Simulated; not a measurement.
In plane-wave PAW r²SCAN, Ni in the fcc (Cu type) structure (Fm-3m) relaxes to a = 3.480 Å. Ni has 12 nearest neighbours from 2.46 Å (cuboctahedral).

Electronic character: metallic (no gap). The magnetic state found is ferromagnetic. The net moment is 0.75 μB per atom.

Measured, for comparison: a (Å) 3.508 [static lattice; 0 K; as given in Daniel Mejia-Rodriguez, S. B. Trickey, Physical review. B. (2018), arXiv:1807.09216] against 3.480. The calculation is for a static lattice.

The cell was relaxed with r²SCAN under the symmetry of its start. Spin order of the final state: ferromagnetic, chosen from 3 collinear starts compared on coarse meshes (ties went to the first, and starts can fall back to one state), not a proven ground state. Textbook magnetic order: ferromagnetic. Other orbital occupations within this spin state were not tried. For itinerant 3d metals, meta-GGAs of the SCAN family and hybrids are commonly reported to give too large moments.

Potentials: the earlier of the program's two PAW sets. The files were generated under PBE; for other functionals the program regenerates the frozen cores, and for LDA and PBEsol the local potential too.
